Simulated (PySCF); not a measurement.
# Bicyclo[3.1.0]hex-2-ene (C₆H₈): electronic excitations at several levels of theory

How much do the electronic excitations of Bicyclo[3.1.0]hex-2-ene (C₆H₈) (`C1=C[C@H]2C[C@H]2C1`) depend on the level of theory, and what does each level cost?

The runs use PySCF 2.14.0, with density-fitted response routines of our own; the level of theory stands in each step. All values are computed, except where a source is named. Atoms count from 0, in the outputs and in this text.

**What was measured.**

From NIST CCCBDB Release 22 (SRD 101), experimental dipoles, for the gas: dipole moment 0.292 D.

The results are compared with them further down.

### 1 Starting geometry

14 atoms, charge 0, multiplicity 1; geometry from: MMFF94s.

Bonds of the start (Å): C0–C1 1.34, C1–C2 1.47, C2–C3 1.50, C3–C4 1.51, C4–C5 1.52, C5–C0 1.51, C4–C2 1.52, C0–H6 1.08, C1–H7 1.08, C2–H8 1.08, C3–H9 1.08, C3–H10 1.08, C4–H11 1.08, C5–H12 1.09, C5–H13 1.09.

### 2 Geometry optimisation at PBE0-D3(BJ)/def2-SVP

Job settings and geometry (Å):

```
{"job": {"xc": "PBE0", "basis": "def2-SVP", "d3": "d3bj", "grid": 1, "kind": "geom"}, "charge": 0, "multiplicity": 1}
C     -1.502481    -0.373714     0.255868
C     -1.122178     0.890007     0.003851
C      0.275649     1.009946    -0.434693
C      1.398167     0.623990     0.487023
C      0.796550    -0.415789    -0.423812
C     -0.344375    -1.311069     0.019532
H     -2.482039    -0.683563     0.586584
H     -1.770218     1.751374     0.105164
H      0.478156     1.624892    -1.301921
H      2.391166     0.989290     0.250454
H      1.200466     0.560037     1.551263
H      1.360353    -0.782750    -1.268367
H     -0.595643    -2.031186    -0.765547
H     -0.083573    -1.851465     0.934602
```

Run with:

```
$ OMP_NUM_THREADS=1 python probes_run.py task.json out
```

The driver reads the jobs from task.json and runs them one after another.

Output:

```text
step   0  E = -232.96172025  max force = 0.019542
step   1  E = -232.96608668  max force = 0.005773
step   2  E = -232.96634560  max force = 0.002805
step   3  E = -232.96644026  max force = 0.002391
step   4  E = -232.96647312  max force = 0.000811
step   5  E = -232.96647951  max force = 0.000562
step   6  E = -232.96648360  max force = 0.000147
optimisation converged
```

It took 72 s on 1 thread of Intel Xeon Platinum 8488C, shared host; peak memory 0.5 GiB.

Along the way:

```
step  energy from step 0 (eV)  largest force component (eV/Å)
   0                   0.0000                          1.0049
   1                  -0.1188                          0.2969
   2                  -0.1259                          0.1442
   3                  -0.1284                          0.1230
   4                  -0.1293                          0.0417
   5                  -0.1295                          0.0289
   6                  -0.1296                          0.0076
```

Close pairs (by a distance rule), those that changed most:

```csv
bond,before (Å),after (Å),change (Å)
C1–C2,1.470,1.488,+0.018
C0–H6,1.079,1.093,+0.013
C4–H11,1.080,1.093,+0.013
C2–H8,1.082,1.094,+0.012
C3–H10,1.084,1.095,+0.010
C5–H13,1.094,1.105,+0.010
C5–H12,1.095,1.105,+0.010
C1–H7,1.083,1.093,+0.010
```

The final coordinates are the input of the step that follows.

```csv
at the end point,value
point group (found at 0.08 Å tolerance),C1
"rotational constants (GHz, main isotopes)","6.354, 4.531, 3.220"
dipole moment (D),0.27
```

### 3 TDDFT and polarisability: PBE0/aug-cc-pVDZ

Job settings and geometry (Å):

```
{"job": {"kind": "uv", "xc": "PBE0", "basis": "aug-cc-pVDZ"}, "charge": 0, "multiplicity": 1}
C     -1.422518    -0.383189     0.388317
C     -1.158635     0.865641    -0.018995
C      0.213077     0.976999    -0.584949
C      1.325685     0.678514     0.388761
C      0.794637    -0.419134    -0.480792
C     -0.287334    -1.327317     0.084935
H     -2.337840    -0.697452     0.895893
H     -1.836971     1.716435     0.079682
H      0.411098     1.635280    -1.435832
H      2.322569     1.059242     0.150026
H      1.077061     0.677348     1.454991
H      1.447656    -0.806208    -1.266856
H     -0.593910    -2.095726    -0.647420
H      0.050438    -1.875725     0.982405
```

Level: TDDFT PBE0/aug-cc-pVDZ, vertical, gas phase, core orbitals frozen in the response.

Output:

```text
coarse grid: 11480 points
cycle   1  E = -233.0990965801  dE =  9.486e-01  |g| = 3.555e-01  |ddm| = 1.132e+01
cycle   2  E = -233.0848287444  dE =  1.427e-02  |g| = 4.381e-01  |ddm| = 2.539e+00
cycle   3  E = -233.1363808753  dE = -5.155e-02  |g| = 3.627e-02  |ddm| = 1.145e+00
cycle   4  E = -233.1365973934  dE = -2.165e-04  |g| = 1.942e-02  |ddm| = 1.282e-01
cycle   5  E = -233.1366759999  dE = -7.861e-05  |g| = 7.958e-03  |ddm| = 5.735e-02
cycle   6  E = -233.1366912532  dE = -1.525e-05  |g| = 2.291e-03  |ddm| = 1.991e-02
cycle   7  E = -233.1366925726  dE = -1.319e-06  |g| = 3.199e-04  |ddm| = 5.454e-03
final grid: 110224 points
cycle   8  E = -233.1451098923  dE = -3.536e-05  |g| = 7.956e-03  |ddm| = 2.927e-01
cycle   9  E = -233.1451001571  dE =  9.735e-06  |g| = 1.015e-02  |ddm| = 5.804e-02
cycle  10  E = -233.1451274054  dE = -2.725e-05  |g| = 5.754e-04  |ddm| = 2.653e-02
cycle  11  E = -233.1451274713  dE = -6.591e-08  |g| = 2.677e-04  |ddm| = 2.127e-03
cycle  12  E = -233.1451274877  dE = -1.641e-08  |g| = 8.770e-05  |ddm| = 7.168e-04
cycle  13  E = -233.1451274894  dE = -1.745e-09  |g| = 3.328e-05  |ddm| = 2.813e-04
cycle  14  E = -233.1451274897  dE = -2.828e-10  |g| = 4.283e-06  |ddm| = 8.149e-05
converged SCF energy = -233.1451274897

Static polarisability (au): isotropic 66.713, principal 56.473 68.246 75.419

Singlet excitations
state   eV       nm        f      main configurations
  1   5.6486    219.5   0.00656   H->L 0.95
  2   6.0001    206.6   0.07025   H->L+1 0.88
  3   6.1059    203.1   0.03086   H->L+2 0.89
  4   6.2016    199.9   0.00187   H->L+3 0.97
  5   6.3954    193.9   0.03855   H->L+4 0.92
  6   6.7779    182.9   0.00424   H->L+5 0.73, H->L+6 0.22
  7   6.8086    182.1   0.00283   H->L+6 0.69, H->L+5 0.21
  8   6.8334    181.4   0.01420   H-1->L+1 0.58, H-1->L 0.27
  9   6.9574    178.2   0.01206   H->L+7 0.93
 10   6.9735    177.8   0.00503   H-1->L 0.65, H-1->L+1 0.29

Triplet excitations (Tamm-Dancoff, eV): 3.9936 5.5878 6.0356 6.1651
```

Run time: 52 s. Hardware: 1 thread of Intel Xeon Platinum 8488C, shared host; peak memory 0.84 GiB.

Frontier orbitals and where they lie:

| orbital | eV | atoms |
| --- | --- | --- |
| HOMO−3 | -9.44 | C0 19 %, C3 17 %, C5 14 % |
| HOMO−2 | -9.02 | C3 24 %, C2 22 %, C1 16 % |
| HOMO−1 | -7.91 | C4 34 %, C2 20 %, C3 18 % |
| HOMO | -6.57 | C0 29 %, C1 26 %, C2 12 % |
| LUMO | 0.03 | H11 14 %, H8 13 %, H9 13 % |
| LUMO+1 | 0.24 | C1 24 %, C0 22 %, C2 8 % |
| LUMO+2 | 0.43 | H6 25 %, H8 9 %, H9 9 % |

With each of the 10 states as a Gaussian band of 0.4 eV half-width at 1/e, the curve within the window shown has maxima at 203 nm (ε 5,000) L/(mol cm). Beyond the last state computed it falls off for lack of states. The curve at chosen wavelengths:

```json
{"nm": "170", "ε (L/mol/cm)": "629"}
{"nm": "173", "ε (L/mol/cm)": "1045"}
{"nm": "176", "ε (L/mol/cm)": "1473"}
{"nm": "179", "ε (L/mol/cm)": "1839"}
{"nm": "182", "ε (L/mol/cm)": "2139"}
{"nm": "185", "ε (L/mol/cm)": "2443"}
{"nm": "188", "ε (L/mol/cm)": "2833"}
{"nm": "191", "ε (L/mol/cm)": "3344"}
{"nm": "194", "ε (L/mol/cm)": "3933"}
{"nm": "197", "ε (L/mol/cm)": "4493"}
{"nm": "200", "ε (L/mol/cm)": "4889"}
{"nm": "203", "ε (L/mol/cm)": "5011"}
{"nm": "206", "ε (L/mol/cm)": "4815"}
{"nm": "209", "ε (L/mol/cm)": "4334"}
{"nm": "212", "ε (L/mol/cm)": "3662"}
{"nm": "215", "ε (L/mol/cm)": "2918"}
{"nm": "218", "ε (L/mol/cm)": "2203"}
{"nm": "221", "ε (L/mol/cm)": "1587"}
{"nm": "224", "ε (L/mol/cm)": "1097"}
{"nm": "227", "ε (L/mol/cm)": "733"}
{"nm": "230", "ε (L/mol/cm)": "476"}
{"nm": "233", "ε (L/mol/cm)": "302"}
{"nm": "236", "ε (L/mol/cm)": "187"}
{"nm": "239", "ε (L/mol/cm)": "114"}
{"nm": "242", "ε (L/mol/cm)": "68"}
{"nm": "245", "ε (L/mol/cm)": "40"}
```

Further results of this job:

```csv
property,computed,measured
dipole moment (D),0.34,0.29
polarisability (Å³),9.89,–
HOMO–LUMO gap (eV),6.60,–
−ε(HOMO) (eV),6.57,–
```

Measured: gas; NIST CCCBDB Release 22 (SRD 101), experimental dipoles.

### 4 TDDFT and polarisability: PBE0/def2-TZVPD

Settings changed since step 3:

```diff
@@ -1,2 +1,2 @@
-{"job": {"kind": "uv", "xc": "PBE0", "basis": "aug-cc-pVDZ"}, "charge": 0, "multiplicity": 1}
+{"job": {"kind": "uv", "xc": "PBE0", "basis": "def2-TZVPD"}, "charge": 0, "multiplicity": 1}
 C     -1.422518    -0.383189     0.388317
```

With the program's defaults for keys left out, this is: TDDFT PBE0/def2-TZVPD, vertical, gas phase, core orbitals frozen in the response.

Output:

```text
coarse grid: 11480 points
cycle   1  E = -233.1742142739  dE =  9.149e-01  |g| = 3.818e-01  |ddm| = 5.846e+00
cycle   2  E = -233.1573037077  dE =  1.691e-02  |g| = 4.711e-01  |ddm| = 2.540e+00
cycle   3  E = -233.2146142736  dE = -5.731e-02  |g| = 4.089e-02  |ddm| = 1.266e+00
cycle   4  E = -233.2148613340  dE = -2.471e-04  |g| = 2.277e-02  |ddm| = 1.057e-01
cycle   5  E = -233.2149652602  dE = -1.039e-04  |g| = 8.846e-03  |ddm| = 4.003e-02
cycle   6  E = -233.2149834213  dE = -1.816e-05  |g| = 2.484e-03  |ddm| = 1.458e-02
cycle   7  E = -233.2149848926  dE = -1.471e-06  |g| = 4.672e-04  |ddm| = 3.438e-03
final grid: 110224 points
cycle   8  E = -233.1995471261  dE = -7.370e-05  |g| = 7.527e-03  |ddm| = 6.318e-01
cycle   9  E = -233.1995392893  dE =  7.837e-06  |g| = 9.389e-03  |ddm| = 4.932e-02
cycle  10  E = -233.1995615847  dE = -2.230e-05  |g| = 6.513e-04  |ddm| = 2.141e-02
cycle  11  E = -233.1995616529  dE = -6.815e-08  |g| = 3.614e-04  |ddm| = 2.044e-03
cycle  12  E = -233.1995616820  dE = -2.912e-08  |g| = 1.145e-04  |ddm| = 7.006e-04
cycle  13  E = -233.1995616850  dE = -2.979e-09  |g| = 3.618e-05  |ddm| = 2.738e-04
cycle  14  E = -233.1995616853  dE = -3.125e-10  |g| = 5.231e-06  |ddm| = 7.279e-05
converged SCF energy = -233.1995616853

Static polarisability (au): isotropic 66.383, principal 56.090 67.932 75.126

Singlet excitations
state   eV       nm        f      main configurations
  1   6.0056    206.4   0.01838   H->L+1 0.78, H->L 0.19
  2   6.1092    202.9   0.09904   H->L 0.75, H->L+1 0.19
  3   6.5759    188.5   0.01984   H->L+2 0.89, H->L+3 0.08
  4   6.6654    186.0   0.00478   H->L+3 0.88, H->L+2 0.08
  5   6.8088    182.1   0.00673   H->L+4 0.62, H-1->L 0.34
  6   6.9138    179.3   0.02537   H-1->L 0.64, H->L+4 0.32
  7   7.2263    171.6   0.01750   H->L+5 0.97
  8   7.2792    170.3   0.00124   H->L+6 0.96
  9   7.3128    169.5   0.00476   H-1->L+1 0.92
 10   7.6637    161.8   0.01427   H->L+7 0.92

Triplet excitations (Tamm-Dancoff, eV): 3.9881 5.9236 6.4857 6.6023
```

Wall time 72 s (1 thread of Intel Xeon Platinum 8488C, shared host); peak memory 1.1 GiB.

This run: HOMO -6.59 eV, LUMO 0.29 eV; lowest singlet 6.01 eV.

### 5 Ultraviolet spectrum: PBE0/6-31+G*

Settings changed since step 4:

```diff
@@ -1,2 +1,2 @@
-{"job": {"kind": "uv", "xc": "PBE0", "basis": "def2-TZVPD"}, "charge": 0, "multiplicity": 1}
+{"job": {"kind": "uv", "xc": "PBE0", "basis": "6-31+G*"}, "charge": 0, "multiplicity": 1}
 C     -1.422518    -0.383189     0.388317
```

Level: TDDFT PBE0/6-31+G*, vertical, gas phase, core orbitals frozen in the response.

Output:

```text
coarse grid: 11480 points
cycle   1  E = -233.1375854953  dE =  9.395e-01  |g| = 3.620e-01  |ddm| = 4.086e+00
cycle   2  E = -233.1264627932  dE =  1.112e-02  |g| = 4.292e-01  |ddm| = 3.492e+00
cycle   3  E = -233.1761173538  dE = -4.965e-02  |g| = 3.364e-02  |ddm| = 1.954e+00
cycle   4  E = -233.1762839057  dE = -1.666e-04  |g| = 1.955e-02  |ddm| = 1.048e-01
cycle   5  E = -233.1763657982  dE = -8.189e-05  |g| = 7.692e-03  |ddm| = 4.206e-02
cycle   6  E = -233.1763801507  dE = -1.435e-05  |g| = 2.212e-03  |ddm| = 1.759e-02
cycle   7  E = -233.1763813821  dE = -1.231e-06  |g| = 2.617e-04  |ddm| = 4.403e-03
final grid: 110224 points
cycle   8  E = -233.1225112974  dE = -2.663e-05  |g| = 7.658e-03  |ddm| = 1.083e-01
cycle   9  E = -233.1225042388  dE =  7.059e-06  |g| = 9.428e-03  |ddm| = 6.523e-02
cycle  10  E = -233.1225278330  dE = -2.359e-05  |g| = 5.031e-04  |ddm| = 3.278e-02
cycle  11  E = -233.1225278836  dE = -5.058e-08  |g| = 2.223e-04  |ddm| = 1.440e-03
cycle  12  E = -233.1225278951  dE = -1.150e-08  |g| = 6.765e-05  |ddm| = 4.441e-04
cycle  13  E = -233.1225278961  dE = -9.983e-10  |g| = 2.920e-05  |ddm| = 1.880e-04
converged SCF energy = -233.1225278961

Static polarisability (au): isotropic 63.072, principal 52.927 64.107 72.182

Singlet excitations
state   eV       nm        f      main configurations
  1   5.9674    207.8   0.00799   H->L+1 0.91
  2   6.1277    202.3   0.11077   H->L 0.89
  3   6.4713    191.6   0.00953   H->L+3 0.73, H->L+2 0.15
  4   6.5199    190.2   0.00030   H->L+2 0.82, H->L+3 0.15
  5   6.7238    184.4   0.02737   H->L+4 0.82
  6   6.9289    178.9   0.02031   H-1->L 0.89
  7   7.0395    176.1   0.01452   H->L+5 0.95
  8   7.1095    174.4   0.00202   H->L+6 0.98
  9   7.2455    171.1   0.00394   H-1->L+1 0.96
 10   7.4591    166.2   0.02208   H->L+7 0.93

Triplet excitations (Tamm-Dancoff, eV): 3.9983 5.8863 6.4008 6.4658
```

Wall time 18 s (1 thread of Intel Xeon Platinum 8488C, shared host); peak memory 0.7 GiB.

Key values: HOMO -6.53 eV, LUMO 0.35 eV; lowest singlet 5.97 eV.

### 6 Side by side: electronic excitations

Excitations and ground-state properties, with basis size and wall time:

| run | lowest singlet (eV) | brightest (eV) | f | gap (eV) | α (Å³) | μ (D) | functions | time |
| --- | --- | --- | --- | --- | --- | --- | --- | --- |
| PBE0/aug-cc-pVDZ | 5.65 | 6.00 | 0.070 | 6.60 | 9.89 | 0.34 | 210 | 52 s |
| PBE0/def2-TZVPD | 6.01 | 6.11 | 0.099 | 6.88 | 9.84 | 0.33 | 294 | 72 s |
| PBE0/6-31+G* | 5.97 | 6.13 | 0.111 | 6.89 | 9.35 | 0.34 | 124 | 18 s |

Measured dipole: 0.29 D (gas; NIST CCCBDB Release 22 (SRD 101), experimental dipoles).

### 7 Results

```
                                quantity                        value
                             point group                           C1
    rotational constants (main isotopes)         6.35, 4.53, 3.22 GHz
       lowest singlet (PBE0/aug-cc-pVDZ)  5.65 eV (219 nm), f = 0.007
brightest single state of those computed  state 2, 6.00 eV, f = 0.070
                          lowest triplet                      3.99 eV
             range of the lowest singlet              5.65 to 6.01 eV
```

Single values in the summary come from the first run of each kind that ended normally (PBE0/aug-cc-pVDZ), which need not be the best level. The optimisation took 6 steps and gained 0.130 eV; among the close pairs (by a distance rule), C1–C2 changed most, from 1.470 to 1.488 Å. The first singlet state (HOMO→LUMO 0.95) lies at 5.65 eV and is weak; of the 10 states computed, the strongest absorption comes from state 2 at 6.00 eV. The lowest triplet lies 1.66 eV below the lowest singlet (triplets in Tamm-Dancoff, singlets in full TDDFT). The dipole moment, 0.34 D, compares with 0.29 D measured (one conformer here). The lowest singlet runs from 5.65 eV (PBE0/aug-cc-pVDZ) to 6.01 eV (PBE0/def2-TZVPD), while the orbital gap spans 6.60 to 6.89 eV. The lowest state need not be the same one in every run. One molecule ranks no method: errors cancel, and vibration and temperature are missing from all runs.
